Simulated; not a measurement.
For 2H MoSe2, PBE (plane waves, PAW) gives:

```
Item                                     Value
------------------------------  --------------
equilibrium lattice constant a         3.321 Å
lattice parameter c                   15.036 Å
band gap at the measured cell          0.82 eV
formation enthalpy              -0.684 eV/atom
```

### Question
What does PBE0 (PAW) give for the same quantities?

### Answer

- lattice constant a: 3.281 Å (decreases by 1.2 %)
- lattice parameter c: 14.605 Å (decreases by 2.9 %)
- band gap at the measured cell: 1.97 eV (rises by 1.15 eV)
- formation enthalpy: -0.769 eV/atom (moves by -0.085 eV/atom)

For comparison: lattice constant a 3.289 Å (measured, 300 K, no zero-point or thermal correction; as tabulated in arXiv:1605.07067); lattice parameter c 12.927 Å (measured, 300 K, not corrected to a static lattice; as tabulated in arXiv:1605.07067); band gap 1.09 eV (measured, room temperature, no zero-point or thermal correction, bulk 2H; as tabulated in Bastos et al. (2019), arXiv:1903.08112).

Changes are worked out from the printed values.

Unless a cell is named, each level is at its own relaxed cell (PBE 23.93, PBE0 22.69 Å³/atom).

Spin–orbit coupling is included only where a level's name says +SOC; with heavier elements it mostly lowers gaps and can invert bands. Density-functional gaps are differences of (generalised) Kohn–Sham levels.

The crystal itself was run without spin with PBE, PBE0; a magnetic state was not tried in these runs.

Caveats: an element that serves as reference has a cell well above its measured volume (selenium; PBE, PBE0); for a layered or molecular solid the relaxed cell lies over 5 % above the published volume, where the minimum can be shallow (PBE, PBE0); the cell comes from a level without a dispersion term, which matters for the spacing of layers, chains or molecules (PBE, PBE0). The program's density-functional and Hartree–Fock values are scalar-relativistic unless marked +SOC, with PAW data made under PBE.
